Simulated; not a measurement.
# Al2H (doublet): the correlation ladder at distance Al1–Al2 = 2.677 Å, cc-pVDZ

How much of the correlation energy of Al2H (doublet) does each wave-function method recover here?

Computed with an electronic-structure code, Gaussian basis. Level: cc-pVDZ, core rule «outside noble gas», up to 10 orbitals frozen.

To be run: UHF; CCSD(T) on ROHF; CCSD(T) on UHF; BCCD(T) on ROHF; CISD; CCSDT(Q) on ROHF; CCSDT(Q) on UHF; CCSDTQ on ROHF; CCSDTQ on UHF; CASSCF and MRCISD+Q, 3 electrons in 3 orbitals; CASSCF and NEVPT2, 3 electrons in 3 orbitals; CASSCF and MRCISD+Q, 7 electrons in 9 orbitals; CASSCF and NEVPT2, 7 electrons in 9 orbitals; Full CI.

## 1. What is computed

The geometry derives from a PBE0/def2-TZVP stationary point (not a proven minimum). One bond is set to the value named and the two fragments are kept rigid.

3 atoms, charge 0, spin multiplicity 2.

Atoms are counted from 1 here; the program's logs count them from 0.

Bond lengths: Al1–Al2 2.677 Å, Al1–H3 1.619 Å. Angles: Al2–Al1–H3 180.0°.

In the tables R marks a restricted open-shell determinant and U an unrestricted one; 'pair' is the active space of 3 electrons in 3 orbitals; 'valence' is the active space of 7 electrons in 9 orbitals; energies count from the table's Hartree-Fock row.

## 2. UHF

in.yaml

```yaml
crystal:
  periodic: [false, false, false]
  atoms:
    - {symbol: Al, position_ang: [0.000000, 0.000000, 0.352569]}
    - {symbol: Al, position_ang: [0.000000, 0.000000, -2.324369]}
    - {symbol: H, position_ang: [0.000000, 0.000000, 1.971799]}
basis:
  gaussian: {orbitals: cc-pVDZ}
magnetization: {spin_polarized: true, initial_magnetization: 1}
hamiltonian: {xc: hf}
output: {orbitals: {seedname: orbitals}}
```

On the command line:

```sh
dft run in.yaml --threads 1 --pin off --events-out ev --progress --plain --max-ram 2816MiB --backend cpu
```

What it wrote:

```text
Functional definition: HF
  name "HF"
  cite "Fock, Z. Phys. 61, 126 (1930) doi:10.1007/BF01340294"
  parent pbe
  exchange = exact_x
  correlation = 0
406 factors; integrals over basis functions are off by at most 1.0e-3 eV
mean field evaluation 1: about -13179.0714 eV, gradient 5.5e0 eV
mean field evaluation 2: about -13179.0725 eV, gradient 5.5e0 eV
mean field evaluation 4: about -13179.6827 eV, gradient 6.5e-1 eV
mean field evaluation 8: about -13179.7105 eV, gradient 1.3e-4 eV
mean field evaluation 16: about -13179.7461 eV, gradient 4.2e-2 eV
mean field evaluation 32: about -13179.1863 eV, gradient 2.6e0 eV
mean field evaluation 64: about -13179.7426 eV, gradient 1.0e-1 eV
mean field evaluation 96: about -13179.7107 eV, gradient 6.6e-2 eV
mean field evaluation 128: about -13179.7101 eV, gradient 6.0e-2 eV
mean field -13179.74652423 eV, -484.3467512123 hartree, gradient 2.9e-5 eV, S^2 1.095683; 3 other end points of the search recorded, 0 dependent functions left out
reference -13179.74652423 eV, -484.3467512123 hartree; 14, 13 occupied and 27, 28 virtual orbitals, 406 factors
Total energy: -13179.74652423 eV, -484.3467512123 hartree
```

Wall time 0.8 s (1 thread of AMD EPYC 7R13, shared host).

From the report: ⟨S²⟩ of the determinant 1.096 (pure doublet: 0.75).

## 3. CCSD(T) on ROHF

Edit in.yaml of step 2 so:

```diff
@@ -8,4 +8,3 @@
   gaussian: {orbitals: cc-pVDZ}
-magnetization: {spin_polarized: true, initial_magnetization: 1}
-hamiltonian: {xc: hf}
-output: {orbitals: {seedname: orbitals}}
+magnetization: {spin_polarized: false, initial_magnetization: 1}
+correlation: {method: ccsd_t, electrons: outside_noble_gas}
```

Same command.

What it wrote, shortened:

```text
Functional definition: HF
  name "HF"
  cite "Fock, Z. Phys. 61, 126 (1930) doi:10.1007/BF01340294"
  parent pbe
[...]
406 factors; integrals over basis functions are off by at most 1.0e-3 eV
[...]
mean field -13179.64000019 eV, -484.3428365262 hartree, gradient 2.5e-6 eV, S^2 0.750000; 7 other end points of the search recorded, 0 dependent functions left out
[...]
determinant -13179.64000019 eV, -484.3428365262 hartree, with singles and doubles -13183.18850530 eV, -484.4732416836 hartree
determinant -13177.64869389 eV, -484.2696573695 hartree, with singles and doubles -13181.40682987 eV, -484.4077663192 hartree
determinant -13177.18021246 eV, -484.2524409944 hartree, with singles and doubles -13181.00246319 eV, -484.3929061180 hartree
determinant -13176.88413405 eV, -484.2415603135 hartree, with singles and doubles -13180.72189625 eV, -484.3825954730 hartree
10 core orbitals not correlated: weight in the atoms' cores, before any rotation towards them, 1.000 or more for the frozen orbitals, at most 0.000 for the correlated occupied ones
reference -13179.64000019 eV, -484.3428365262 hartree; 4, 3 occupied and 27, 28 virtual orbitals, 406 factors
second order -2.61418933 eV of doubles, -0.03176628 eV of singles
cycle   1  -3.54825577 eV  change    2.5e-4 eV  update   9.9e-4
[...]
cycle   9  -3.54819253 eV  change    2.6e-6 eV  update   1.1e-6
perturbative correction -0.12713799 eV, -0.0046722349 hartree
Total energy: -13183.31533071 eV, -484.4779024314 hartree
```

It took 1.6 s on 1 thread of AMD EPYC 7R13, shared host.

From the report: correlation -3.6753 eV; T1 0.023; largest double amplitude 0.08.

## 4. CCSD(T) on UHF

Edit in.yaml of step 3 so:

```diff
@@ -8,3 +8,3 @@
   gaussian: {orbitals: cc-pVDZ}
-magnetization: {spin_polarized: false, initial_magnetization: 1}
+magnetization: {spin_polarized: true, initial_magnetization: 1}
 correlation: {method: ccsd_t, electrons: outside_noble_gas}
```

Same command.

What it wrote, shortened:

```text
Functional definition: HF
  name "HF"
  cite "Fock, Z. Phys. 61, 126 (1930) doi:10.1007/BF01340294"
  parent pbe
[...]
406 factors; integrals over basis functions are off by at most 1.0e-3 eV
[...]
mean field -13179.74652423 eV, -484.3467512123 hartree, gradient 1.6e-6 eV, S^2 1.095670; 21 other end points of the search recorded, 0 dependent functions left out
determinant -13179.74652423 eV, -484.3467512123 hartree, with singles and doubles -13183.15919369 eV, -484.4721645019 hartree
determinant -13178.58233407 eV, -484.3039680133 hartree, with singles and doubles -13181.84212341 eV, -484.4237630617 hartree
determinant -13178.57218945 eV, -484.3035952051 hartree, with singles and doubles -13181.83145598 eV, -484.4233710411 hartree
determinant -13178.52717321 eV, -484.3019408888 hartree, with singles and doubles -13181.85181362 eV, -484.4241191703 hartree
[...]
determinant -13177.00872398 eV, -484.2461389090 hartree, with singles and doubles -13180.13829703 eV, -484.3611485972 hartree
determinant -13179.71044166 eV, -484.3454252025 hartree, with singles and doubles -13183.19015205 eV, -484.4733022008 hartree
determinant -13179.74652423 eV, -484.3467512123 hartree, with singles and doubles -13183.17987908 eV, -484.4729246758 hartree
determinant -13179.71044166 eV, -484.3454252025 hartree, with singles and doubles -13183.18976939 eV, -484.4732881380 hartree
10 core orbitals not correlated: weight in the atoms' cores, before any rotation towards them, 1.000 or more for the frozen orbitals, at most 0.000 for the correlated occupied ones
reference -13179.71044166 eV, -484.3454252025 hartree; 4, 3 occupied and 27, 28 virtual orbitals, 406 factors
second order -2.55609231 eV of doubles, -0.00000000 eV of singles
cycle   1  -3.47932447 eV  change    3.3e-6 eV  update   2.6e-6
perturbative correction -0.12479203 eV, -0.0045860224 hartree
Total energy: -13183.31455816 eV, -484.4778740409 hartree
```

Wall time 3.7 s (1 thread of AMD EPYC 7R13, shared host).

From the report: ⟨S²⟩ of the determinant 0.780 (pure doublet: 0.75); correlation -3.6041 eV; T1 0.027; largest double amplitude 0.08.

## 5. BCCD(T) on ROHF

Edit in.yaml of step 4 so:

```diff
@@ -8,3 +8,3 @@
   gaussian: {orbitals: cc-pVDZ}
-magnetization: {spin_polarized: true, initial_magnetization: 1}
-correlation: {method: ccsd_t, electrons: outside_noble_gas}
+magnetization: {spin_polarized: false, initial_magnetization: 1}
+correlation: {method: bccd_t, electrons: outside_noble_gas}
```

Launched as before.

What it wrote, shortened:

```text
Functional definition: HF
  name "HF"
  cite "Fock, Z. Phys. 61, 126 (1930) doi:10.1007/BF01340294"
  parent pbe
[...]
406 factors; integrals over basis functions are off by at most 1.0e-3 eV
[...]
mean field -13179.64000019 eV, -484.3428365262 hartree, gradient 2.5e-6 eV, S^2 0.750000; 7 other end points of the search recorded, 0 dependent functions left out
[...]
determinant -13179.64000019 eV, -484.3428365262 hartree, with singles and doubles -13183.18850530 eV, -484.4732416836 hartree
determinant -13177.64869389 eV, -484.2696573695 hartree, with singles and doubles -13181.40682987 eV, -484.4077663192 hartree
determinant -13177.18021246 eV, -484.2524409944 hartree, with singles and doubles -13181.00246319 eV, -484.3929061180 hartree
determinant -13176.88413405 eV, -484.2415603135 hartree, with singles and doubles -13180.72189625 eV, -484.3825954730 hartree
10 core orbitals not correlated: weight in the atoms' cores, before any rotation towards them, 1.000 or more for the frozen orbitals, at most 0.000 for the correlated occupied ones
reference -13179.64000019 eV, -484.3428365262 hartree; 4, 3 occupied and 27, 28 virtual orbitals, 406 factors
second order -2.61418933 eV of doubles, -0.03176628 eV of singles
cycle   1  -3.54807505 eV  change    4.3e-4 eV  update   4.3e-3
[...]
cycle  10  -3.54592679 eV  change    7.3e-7 eV  update   5.3e-6
perturbative correction -0.12985642 eV, -0.0047721355 hartree
Total energy: -13183.31578340 eV, -484.4779190677 hartree
```

Run time: 1.8 s. Hardware: 1 thread of AMD EPYC 7R13, shared host.

From the report: correlation -3.6758 eV; largest double amplitude 0.08.

## 6. CISD

Edit in.yaml of step 5 so:

```diff
@@ -9,2 +9,2 @@
 magnetization: {spin_polarized: false, initial_magnetization: 1}
-correlation: {method: bccd_t, electrons: outside_noble_gas}
+correlation: {active_space: {ras: {orbitals: [3, 1, 27], electrons: 7, max_holes: 2, max_particles: 2}, fixed_orbitals: true}}
```

The command is unchanged.

What it wrote:

```text
Functional definition: HF
  name "HF"
  cite "Fock, Z. Phys. 61, 126 (1930) doi:10.1007/BF01340294"
  parent pbe
  exchange = exact_x
  correlation = 0
406 factors; integrals over basis functions are off by at most 1.0e-3 eV
mean field evaluation 1: about -13179.0685 eV, gradient 7.2e0 eV
mean field evaluation 2: about -13179.0695 eV, gradient 7.2e0 eV
mean field evaluation 4: about -13179.6188 eV, gradient 9.0e-1 eV
mean field evaluation 8: about -13179.6400 eV, gradient 1.9e-2 eV
mean field evaluation 16: about -13179.6389 eV, gradient 2.2e-1 eV
mean field -13179.64000019 eV, -484.3428365262 hartree, gradient 2.5e-6 eV, S^2 0.750000; 4 other end points of the search recorded, 0 dependent functions left out
reference -13179.64000019 eV, -484.3428365262 hartree; 14, 13 occupied and 27, 28 virtual orbitals, 406 factors
state -13182.94436057 eV, -484.4642695305 hartree
Total energy: -13182.94436057 eV, -484.4642695305 hartree
```

It took 0.73 s on 1 thread of AMD EPYC 7R13, shared host.

From the report: 5,302 determinants.

## 7. CCSDT(Q) on ROHF

Edit in.yaml of step 6 so:

```diff
@@ -9,2 +9,2 @@
 magnetization: {spin_polarized: false, initial_magnetization: 1}
-correlation: {active_space: {ras: {orbitals: [3, 1, 27], electrons: 7, max_holes: 2, max_particles: 2}, fixed_orbitals: true}}
+correlation: {method: ccsdt_q, electrons: outside_noble_gas}
```

Same command.

What it wrote, shortened:

```text
Functional definition: HF
  name "HF"
  cite "Fock, Z. Phys. 61, 126 (1930) doi:10.1007/BF01340294"
  parent pbe
[...]
742 factors; integrals over basis functions are off by at most 1.8e-7 eV
[...]
mean field -13179.64001707 eV, -484.3428371464 hartree, gradient 2.7e-6 eV, S^2 0.750000; 7 other end points of the search recorded, 0 dependent functions left out
[...]
determinant -13179.64001707 eV, -484.3428371464 hartree, with singles and doubles -13183.18853386 eV, -484.4732427331 hartree
determinant -13177.64870592 eV, -484.2696578114 hartree, with singles and doubles -13181.40684762 eV, -484.4077669716 hartree
determinant -13177.18022124 eV, -484.2524413171 hartree, with singles and doubles -13181.00249144 eV, -484.3929071560 hartree
determinant -13176.88415554 eV, -484.2415611031 hartree, with singles and doubles -13180.72193795 eV, -484.3825970054 hartree
10 core orbitals not correlated: weight in the atoms' cores, before any rotation towards them, 1.000 or more for the frozen orbitals, at most 0.000 for the correlated occupied ones
reference -13179.64001707 eV, -484.3428371464 hartree; 4, 3 occupied and 27, 28 virtual orbitals, 742 factors
second order -2.61422600 eV of doubles, -0.03176632 eV of singles
cycle   1  -3.25256597 eV  change   -6.1e-1 eV  update   9.2e-2
[...]
cycle  20  -3.71732012 eV  change   -3.0e-7 eV  update   1.9e-7
perturbative correction -0.00743166 eV, -0.0002731084 hartree
Total energy: -13183.36476885 eV, -484.4797192495 hartree
```

It took 6 s on 1 thread of AMD EPYC 7R13, shared host.

From the report: correlation -3.7248 eV; T1 0.025; largest double amplitude 0.09.

## 8. CCSDT(Q) on UHF

Edit in.yaml of step 7 so:

```diff
@@ -8,3 +8,3 @@
   gaussian: {orbitals: cc-pVDZ}
-magnetization: {spin_polarized: false, initial_magnetization: 1}
+magnetization: {spin_polarized: true, initial_magnetization: 1}
 correlation: {method: ccsdt_q, electrons: outside_noble_gas}
```

Launched as before.

What it wrote, shortened:

```text
Functional definition: HF
  name "HF"
  cite "Fock, Z. Phys. 61, 126 (1930) doi:10.1007/BF01340294"
  parent pbe
[...]
742 factors; integrals over basis functions are off by at most 1.8e-7 eV
[...]
mean field -13179.74654444 eV, -484.3467519549 hartree, gradient 1.4e-6 eV, S^2 1.095682; 24 other end points of the search recorded, 0 dependent functions left out
determinant -13179.74654444 eV, -484.3467519549 hartree, with singles and doubles -13183.15922108 eV, -484.4721655086 hartree
determinant -13178.58236045 eV, -484.3039689826 hartree, with singles and doubles -13181.84214476 eV, -484.4237638463 hartree
determinant -13178.57221207 eV, -484.3035960366 hartree, with singles and doubles -13181.83147480 eV, -484.4233717327 hartree
determinant -13178.52719927 eV, -484.3019418465 hartree, with singles and doubles -13181.85183511 eV, -484.4241199604 hartree
[...]
determinant -13179.71045922 eV, -484.3454258476 hartree, with singles and doubles -13183.19017983 eV, -484.4733032214 hartree
determinant -13179.74654444 eV, -484.3467519549 hartree, with singles and doubles -13183.17990643 eV, -484.4729256812 hartree
determinant -13179.71045922 eV, -484.3454258476 hartree, with singles and doubles -13183.18979739 eV, -484.4732891671 hartree
10 core orbitals not correlated: weight in the atoms' cores, before any rotation towards them, 1.000 or more for the frozen orbitals, at most 0.000 for the correlated occupied ones
reference -13179.71045922 eV, -484.3454258476 hartree; 4, 3 occupied and 27, 28 virtual orbitals, 742 factors
second order -2.55612711 eV of doubles, -0.00000000 eV of singles
cycle   1  -3.15890084 eV  change   -6.0e-1 eV  update   9.3e-2
[...]
cycle  20  -3.64698637 eV  change   -4.1e-7 eV  update   2.4e-7
perturbative correction -0.00744255 eV, -0.0002735085 hartree
Total energy: -13183.36488814 eV, -484.4797236333 hartree
```

It took 9.5 s on 1 thread of AMD EPYC 7R13, shared host.

From the report: ⟨S²⟩ of the determinant 0.780 (pure doublet: 0.75); correlation -3.6544 eV; T1 0.031; largest double amplitude 0.09.

## 9. CCSDTQ on ROHF

Edit in.yaml of step 8 so:

```diff
@@ -8,3 +8,3 @@
   gaussian: {orbitals: cc-pVDZ}
-magnetization: {spin_polarized: true, initial_magnetization: 1}
-correlation: {method: ccsdt_q, electrons: outside_noble_gas}
+magnetization: {spin_polarized: false, initial_magnetization: 1}
+correlation: {method: ccsdtq, electrons: outside_noble_gas}
```

On the command line:

```sh
dft run in.yaml --threads 2 --pin off --events-out ev --progress --plain --max-ram 16896MiB --backend cuda --devices 0, --max-vram 18GiB
```

What it wrote, shortened:

```text
Functional definition: HF
  name "HF"
  cite "Fock, Z. Phys. 61, 126 (1930) doi:10.1007/BF01340294"
  parent pbe
[...]
742 factors; integrals over basis functions are off by at most 1.8e-7 eV
[...]
mean field -13179.64001707 eV, -484.3428371464 hartree, gradient 2.7e-6 eV, S^2 0.750000; 7 other end points of the search recorded, 0 dependent functions left out
[...]
determinant -13179.64001707 eV, -484.3428371464 hartree, with singles and doubles -13183.18853217 eV, -484.4732426711 hartree
determinant -13177.64870592 eV, -484.2696578114 hartree, with singles and doubles -13181.40684730 eV, -484.4077669599 hartree
determinant -13177.18022124 eV, -484.2524413172 hartree, with singles and doubles -13181.00249134 eV, -484.3929071524 hartree
determinant -13176.88415554 eV, -484.2415611031 hartree, with singles and doubles -13180.72193567 eV, -484.3825969218 hartree
10 core orbitals not correlated: weight in the atoms' cores, before any rotation towards them, 1.000 or more for the frozen orbitals, at most 0.000 for the correlated occupied ones
reference -13179.64001707 eV, -484.3428371464 hartree; 4, 3 occupied and 27, 28 virtual orbitals, 742 factors
second order -2.61422600 eV of doubles, -0.03176632 eV of singles
cycle   1  -3.25256743 eV  change   -6.1e-1 eV  update   9.2e-2
[...]
cycle  20  -3.72642743 eV  change   -4.9e-7 eV  update   2.9e-7
Total energy: -13183.36644450 eV, -484.4797808285 hartree
```

It took 11 s on 1 × H100 (card shared with other runs) with 2 threads of AMD EPYC 7R13, shared host; peak host memory 0.86 GiB.

From the report: correlation -3.7264 eV; T1 0.026; largest double amplitude 0.09.

## 10. CCSDTQ on UHF

Edit in.yaml of step 9 so:

```diff
@@ -8,3 +8,3 @@
   gaussian: {orbitals: cc-pVDZ}
-magnetization: {spin_polarized: false, initial_magnetization: 1}
+magnetization: {spin_polarized: true, initial_magnetization: 1}
 correlation: {method: ccsdtq, electrons: outside_noble_gas}
```

The command is unchanged.

What it wrote, shortened:

```text
Functional definition: HF
  name "HF"
  cite "Fock, Z. Phys. 61, 126 (1930) doi:10.1007/BF01340294"
  parent pbe
[...]
742 factors; integrals over basis functions are off by at most 1.8e-7 eV
[...]
mean field -13179.74654444 eV, -484.3467519549 hartree, gradient 1.5e-6 eV, S^2 1.095682; 22 other end points of the search recorded, 0 dependent functions left out
determinant -13179.74654444 eV, -484.3467519549 hartree, with singles and doubles -13183.15921906 eV, -484.4721654341 hartree
determinant -13178.58236045 eV, -484.3039689826 hartree, with singles and doubles -13181.84214233 eV, -484.4237637572 hartree
determinant -13178.57221207 eV, -484.3035960366 hartree, with singles and doubles -13181.83147375 eV, -484.4233716939 hartree
determinant -13178.52719927 eV, -484.3019418465 hartree, with singles and doubles -13181.85183297 eV, -484.4241198815 hartree
[...]
determinant -13176.41164664 eV, -484.2241967213 hartree, with singles and doubles -13179.83955042 eV, -484.3501698618 hartree
determinant -13179.71045922 eV, -484.3454258476 hartree, with singles and doubles -13183.19017848 eV, -484.4733031717 hartree
determinant -13179.74654444 eV, -484.3467519549 hartree, with singles and doubles -13183.17990402 eV, -484.4729255924 hartree
determinant -13179.71045922 eV, -484.3454258476 hartree, with singles and doubles -13183.18979615 eV, -484.4732891214 hartree
10 core orbitals not correlated: weight in the atoms' cores, before any rotation towards them, 1.000 or more for the frozen orbitals, at most 0.000 for the correlated occupied ones
reference -13179.71045922 eV, -484.3454258476 hartree; 4, 3 occupied and 27, 28 virtual orbitals, 742 factors
second order -2.55612711 eV of doubles, -0.00000000 eV of singles
cycle   1  -3.15890227 eV  change   -6.0e-1 eV  update   9.3e-2
[...]
cycle  20  -3.65600808 eV  change   -7.7e-7 eV  update   5.0e-7
Total energy: -13183.36646729 eV, -484.4797816663 hartree
```

It took 13 s on 1 × H100 (card shared with other runs) with 2 threads of AMD EPYC 7R13, shared host; peak host memory 0.87 GiB.

From the report: ⟨S²⟩ of the determinant 0.780 (pure doublet: 0.75); correlation -3.6560 eV; T1 0.031; largest double amplitude 0.09.

## 11. CASSCF and MRCISD+Q, 3 electrons in 3 orbitals

Edit in.yaml of step 10 so:

```diff
@@ -8,3 +8,3 @@
   gaussian: {orbitals: cc-pVDZ}
-magnetization: {spin_polarized: true, initial_magnetization: 1}
-correlation: {method: ccsdtq, electrons: outside_noble_gas}
+magnetization: {spin_polarized: false, initial_magnetization: 1}
+correlation: {method: fic_mrcisd_q, electrons: outside_noble_gas, active_space: {window: {electrons: 3, orbitals: 3}}}
```

On the command line:

```sh
dft run in.yaml --threads 1 --pin off --events-out ev --progress --plain --max-ram 2816MiB --backend cpu
```

What it wrote, shortened:

```text
Functional definition: HF
  name "HF"
  cite "Fock, Z. Phys. 61, 126 (1930) doi:10.1007/BF01340294"
  parent pbe
[...]
406 factors; integrals over basis functions are off by at most 1.0e-3 eV
[...]
mean field -13179.64000019 eV, -484.3428365262 hartree, gradient 2.5e-6 eV, S^2 0.750000; 4 other end points of the search recorded, 0 dependent functions left out
reference -13179.64000019 eV, -484.3428365262 hartree; 14, 13 occupied and 27, 28 virtual orbitals, 406 factors
state -13180.07982946 eV, -484.3589999538 hartree
contracted CI cycle   1: correlation 0.00000000 eV, 0.0000000000 hartree, residual 1.01e1 eV
contracted CI cycle   2: correlation -2.77064538 eV, -0.1018193397 hartree, residual 1.88e0 eV
contracted CI cycle   3: correlation -2.90840857 eV, -0.1068820436 hartree, residual 6.79e-1 eV
contracted CI cycle   4: correlation -2.92653936 eV, -0.1075483378 hartree, residual 2.71e-1 eV
[...]
contracted CI cycle   5: correlation -3.04150587 eV, -0.1117732790 hartree, residual 1.01e-1 eV
contracted CI cycle   6: correlation -3.04187228 eV, -0.1117867444 hartree, residual 4.30e-2 eV
contracted CI cycle   7: correlation -3.04193569 eV, -0.1117890748 hartree, residual 1.79e-2 eV
contracted CI cycle   8: correlation -3.04194659 eV, -0.1117894752 hartree, residual 7.85e-3 eV
contracted CI cycle   9: correlation -3.04194871 eV, -0.1117895533 hartree, residual 3.32e-3 eV
contracted CI cycle  10: correlation -3.04194911 eV, -0.1117895678 hartree, residual 1.45e-3 eV
contracted CI cycle  11: correlation -3.04194917 eV, -0.1117895702 hartree, residual 5.68e-4 eV
state -13179.95845653 eV, -484.3545395806 hartree; corrected -13183.37340113 eV, -484.4800364802 hartree
state -13180.03455401 eV, -484.3573361118 hartree; corrected -13183.38780288 eV, -484.4805657346 hartree
WARN: the results are in doubt because another end's mean lies 0.045 eV lower, and its corrected mean 0.039 eV higher
Total energy: -13183.38780288 eV, -484.4805657346 hartree
In doubt: another end's mean lies 0.045 eV lower, and its corrected mean 0.039 eV higher
```

It took 2.1 s on 1 thread of AMD EPYC 7R13, shared host.

From the report: 5 determinants; active occupations 1.97, 1.00, 0.03. Mind the lines of doubt at the end of the log.

[end of part 1 of 2]
